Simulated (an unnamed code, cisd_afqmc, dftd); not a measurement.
System: C2H4O2, charge 0, singlet. C2H4O2 (SMILES CC(=O)O).
B3LYP-D3(BJ)/def2-TZVP minimum from the unnamed code:
```
C
O 1 1.2025
O 1 1.3558 2 122.39
H 3 0.9701 1 106.86 2 -0.03
C 1 1.5012 2 126.08 3 -179.94
H 5 1.0858 1 109.58 2 -0.86
H 5 1.0907 6 110.18 1 120.98
H 5 1.0909 6 110.09 7 118.23
```

Quantity: enthalpy of formation at 298 K (by atomisation, with harmonic B3LYP-D3(BJ) thermal terms and the atoms' measured values of the G2/97 table; no spin-orbit terms), in kJ/mol. Open shells are spin-unrestricted; no spin-orbit coupling. Cores are frozen in correlated methods. Rows without X2C or -DK are non-relativistic. AFQMC is phaseless with a CISD trial state; ± is one standard error, without the phaseless bias. Outlying blocks are dropped, and bars are widened where a walk drifts. Over all cases where full CI ran beside it in this data, AFQMC minus full CI had a median of +0.1 mEh and passed +0.4 mEh in a tenth of the cases. CBS(X,Y): correlation extrapolated as X^-3, Hartree-Fock from the larger set. A bracket is a step between two methods taken in the basis named. Functionals run without relativity, which enters their misses. Double hybrids freeze cores in their MP2 part. '+ core + X2C': CCSD(T) terms for core correlation (cc-pwCVTZ) and scalar relativity (cc-pVTZ-DK). For partners of very few electrons the exact lower level stands in for a higher one.

Measured: -103.4 kcal/mol, -432.6 kJ/mol (G2/97 table in ASE (Curtiss et al.)); atomic spin-orbit terms, which the calculations lack, would raise the computed values.

| level | program | enthalpy of formation at 298 K (kJ/mol) | error against that value |
|---|---|---|---|
| HF/cc-pVQZ | unnamed code | 568.9 | 1001.5 |
| PBE/def2-TZVPD | unnamed code | -530.5 | -97.9 |
| r2SCAN/def2-TZVPD | unnamed code | -439.5 | -6.9 |
| CAM-B3LYP-D3(BJ)/def2-TZVPD | unnamed code + dftd3 | -439.8 | -7.2 |
| B2GP-PLYP-D4/def2-TZVPD | unnamed code + dftd4 | -382.8 | 49.8 |
| B2GP-PLYP/def2-TZVPD | unnamed code | -378.7 | 53.9 |
| MP2/cc-pVQZ | unnamed code | -482.7 | -50.1 |
| CCSD/cc-pVDZ | unnamed code | -123.8 | 308.8 |
| CCSD(T)/cc-pVDZ | unnamed code | -166.8 | 265.8 |
| CCSD(T)/cc-pVQZ | unnamed code | -390.4 | 42.2 |
| CCSD(T)/CBS(cc-pVTZ,cc-pVQZ) + core + X2C | unnamed code | -434.4 | -1.8 |
| AFQMC/CISD/cc-pVTZ | cisd_afqmc | -338.8 ± 1.1 | 93.8 |
| CCSD(T)/CBS(cc-pVTZ,cc-pVQZ) + [AFQMC/CISD - CCSD(T)]/cc-pVTZ + core + X2C | unnamed code + cisd_afqmc | -436.3 ± 1.1 | -3.7 |
| CCSD(T)/CBS(cc-pVTZ,cc-pVQZ) + [CCSDT(Q) - CCSD(T)]/cc-pVDZ + core + X2C | unnamed code | -438.2 | -5.6 |
